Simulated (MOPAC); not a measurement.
MOPAC input (PM6):

```
PM6 FORCE THERMO(298,298) PRECISE LET UHF MS=0.5 GEO-OK AUX(PRECISION=9) THREADS=1
C4H4N

N    -0.00541983 1    0.01098778 1    1.25513113 1
C     0.00956578 1    1.10113652 1    0.42216665 1
C    -0.01329388 1   -1.09363818 1    0.44104998 1
C     0.01135856 1    0.67076905 1   -0.99742092 1
C    -0.00279541 1   -0.68811038 1   -0.98560135 1
H     0.01853445 1    2.11688947 1    0.77879483 1
H    -0.02541806 1   -2.10291834 1    0.81535664 1
H     0.02204521 1    1.34699529 1   -1.82960225 1
H    -0.00634456 1   -1.37864907 1   -1.80596022 1
```

Output:

```
 *******************************************************************************
 **                                                                           **
 **                              MOPAC v23.2.5                                **
 **                                                                           **
 *******************************************************************************
 ** MOPAC's Digital Object Identifier: https://doi.org/10.5281/zenodo.6511958 **
 **                                                                           **
 ** Please cite the open-source release paper for use of this MOPAC version:  **
 ** J. E. Moussa and J. J. P. Stewart (2026)                                  **
 ** MOPAC: An open-source semiempirical molecular orbital program             **
 ** J. Open Source Softw., 11(119), 8025, https://doi.org/10.21105/joss.08025 **
 *******************************************************************************

                              PM6 CALCULATION RESULTS

 *******************************************************************************
 *  PM6        - The PM6 Hamiltonian to be used
 *  GEO-OK     - OVERRIDE INTERATOMIC DISTANCE AND OTHER SAFETY CHECKS
 *  UHF        - UNRESTRICTED HARTREE-FOCK CALCULATION
 *  MS=        - IN MECI, MAGNETIC COMPONENT OF SPIN =  0.5
 *  LET        - OVERRIDE SOME SAFETY CHECKS
 *  PRECISE    - TIGHTER CRITERIA TO BE USED
 *  FORCE      - FORCE CALCULATION SPECIFIED
 *  AUX        - OUTPUT AUXILIARY INFORMATION
 *  THERMO     - THERMODYNAMIC QUANTITIES TO BE CALCULATED
 *******************************************************************************
PM6 FORCE THERMO(298,298) PRECISE LET UHF MS=0.5 GEO-OK AUX(PRECISION=9) THREADS=1
 C4H4N

   ATOM   CHEMICAL          X               Y               Z
  NUMBER   SYMBOL      (ANGSTROMS)     (ANGSTROMS)     (ANGSTROMS)

     1       N         -0.00541983  *   0.01098778  *   1.25513113  *
     2       C          0.00956578  *   1.10113652  *   0.42216665  *
     3       C         -0.01329388  *  -1.09363818  *   0.44104998  *
     4       C          0.01135856  *   0.67076905  *  -0.99742092  *
     5       C         -0.00279541  *  -0.68811038  *  -0.98560135  *
     6       H          0.01853445  *   2.11688947  *   0.77879483  *
     7       H         -0.02541806  *  -2.10291834  *   0.81535664  *
     8       H          0.02204521  *   1.34699529  *  -1.82960225  *
     9       H         -0.00634456  *  -1.37864907  *  -1.80596022  *

          CARTESIAN COORDINATES

    NO.       ATOM           X           Y           Z

     1         N         -0.0054      0.0110      1.2551
     2         C          0.0096      1.1011      0.4222
     3         C         -0.0133     -1.0936      0.4410
     4         C          0.0114      0.6708     -0.9974
     5         C         -0.0028     -0.6881     -0.9856
     6         H          0.0185      2.1169      0.7788
     7         H         -0.0254     -2.1029      0.8154
     8         H          0.0220      1.3470     -1.8296
     9         H         -0.0063     -1.3786     -1.8060

 General Reference for PM6:
 "Optimization of Parameters for Semiempirical Methods V: Modification of NDDO Approximations
 and Application to 70 Elements", J. J. P. Stewart, J. Mol. Mod., 13, 1173-1213 (2007)
 URL: https://link.springer.com/article/10.1007/s00894-007-0233-4
[...]
 FORCE CONSTANT      4.0889

 VIBRATION         17    6A1         ATOM PAIR     ENERGY CONTRIBUTION    RADIAL
 FREQUENCY          1634.61         C 4 -- C 5         +35.2% ( 98.0%)    100.0%
 TRANSITION DIPOLE   0.1439         C 2 -- C 4         +11.0% ( 54.7%)      2.3%
 TRAVEL (Ang.)       0.0908         C 3 -- C 5         +11.0% ( 54.7%)      2.4%
 REDUCED MASS        5.0057         C 3 -- C 4         +10.7% ( 54.0%)     76.2%
 EFFECTIVE MASS     11.7073         C 2 -- C 5         +10.7% ( 54.0%)     76.1%
 FORCE CONSTANT      7.8803

 VIBRATION         18    6B2         ATOM PAIR     ENERGY CONTRIBUTION    RADIAL
 FREQUENCY          2754.60         C 3 -- H 7         +47.9% ( 70.7%)    100.0%
 TRANSITION DIPOLE   1.1425         C 2 -- H 6         +47.9% ( 70.7%)    100.0%
 TRAVEL (Ang.)       0.2294         C 2 -- C 3          +0.9% (  9.8%)      0.0%
 REDUCED MASS        0.4650         C 3 -- C 4          +0.6% (  7.7%)     93.1%
 EFFECTIVE MASS      1.3845
 FORCE CONSTANT      2.0789

 VIBRATION         19    7A1         ATOM PAIR     ENERGY CONTRIBUTION    RADIAL
 FREQUENCY          2760.46         C 2 -- H 6         +45.2% ( 68.9%)    100.0%
 TRANSITION DIPOLE   0.6007         C 3 -- H 7         +45.2% ( 68.9%)    100.0%
 TRAVEL (Ang.)       0.2405         C 4 -- H 8          +2.3% ( 15.6%)     99.8%
 REDUCED MASS        0.4222         C 5 -- H 9          +2.3% ( 15.6%)     99.8%
 EFFECTIVE MASS      1.4454
 FORCE CONSTANT      1.8957

 VIBRATION         20    7B2         ATOM PAIR     ENERGY CONTRIBUTION    RADIAL
 FREQUENCY          2779.69         C 5 -- H 9         +48.1% ( 70.8%)    100.0%
 TRANSITION DIPOLE   0.8633         C 4 -- H 8         +48.1% ( 70.8%)    100.0%
 TRAVEL (Ang.)       0.2284         C 4 -- C 5          +0.9% (  9.9%)      0.0%
 REDUCED MASS        0.4652         C 2 -- C 5          +0.7% (  8.5%)     96.7%
 EFFECTIVE MASS      1.4044
 FORCE CONSTANT      2.1179

 VIBRATION         21    8A1         ATOM PAIR     ENERGY CONTRIBUTION    RADIAL
 FREQUENCY          2792.33         C 4 -- H 8         +45.0% ( 68.8%)    100.0%
 TRANSITION DIPOLE   0.8179         C 5 -- H 9         +45.0% ( 68.8%)    100.0%
 TRAVEL (Ang.)       0.2391         C 2 -- H 6          +2.2% ( 15.3%)     99.6%
 REDUCED MASS        0.4223         C 3 -- H 7          +2.2% ( 15.3%)     99.6%
 EFFECTIVE MASS      1.5566
 FORCE CONSTANT      1.9401

      SYMMETRY NUMBER FOR POINT-GROUP C2v =  2

          SYSTEM IS A GROUND STATE

 C4H4N

          MOLECULE IS NOT LINEAR

          THERE ARE 21 GENUINE VIBRATIONS IN THIS SYSTEM
          THIS THERMODYNAMICS CALCULATION IS LIMITED TO
          MOLECULES WHICH HAVE NO INTERNAL ROTATIONS

                    CALCULATED THERMODYNAMIC PROPERTIES
                                          *
   TEMP. (K)   PARTITION FUNCTION   H.O.F.    ENTHALPY  HEAT CAPACITY ENTROPY
                                   KCAL/MOL   CAL/MOLE    CAL/K/MOL  CAL/K/MOL

 298.00  VIB.     0.1604D+01                   806.7098     8.9877     3.6465
         ROT.     0.2223D+05                   888.2803     2.9808    22.8708
         INT.     0.3566D+05                  1694.9901    11.9685    26.5173
         TRA.     0.5193D+27                  1480.4672     4.9680    38.4809
         TOT.                       65.062    3175.4573    16.9365    64.9982

   *: NOTE: HEATS OF FORMATION ARE RELATIVE TO THE
            ELEMENTS IN THEIR STANDARD STATE AT 298K
              (=  Standard Enthalpy of Formation).

            Hvib:  Zero-point energy is not included.
                   frequencies of less than zero cm-1 are not included.
            Hrot = (3/2)RT
            Htra = (3/2)RT + pV = (5/2)RT

            Heat capacity is Cp, not Cv

          For more information, see: HTTP://OpenMOPAC.net/Manual/thermochemistry.html

           FORCE CONSTANT IN CARTESIAN COORDINATES (Millidynes/A)

    ATOM   CHEMICAL       X               Y               Z
   NUMBER   SYMBOL  FORCE CONSTANT  FORCE CONSTANT  FORCE CONSTANT

      1       N        5.907949        7.028754        0.913613
      2       C        7.272456        7.950174        2.001213
      3       C        9.121769        6.100860        2.001213
      4       C       12.122871        7.731603        1.918883
      5       C        8.828278       11.026196        1.918883
      6       H        1.849391        3.119289        0.292921
      7       H        3.903077        1.065602        0.292921
      8       H        4.127420        0.893288        0.349850
      9       H        0.717433        4.303274        0.349850

 **********************
 *                    *
 * JOB ENDED NORMALLY *
 *                    *
 **********************

 == MOPAC DONE ==
```
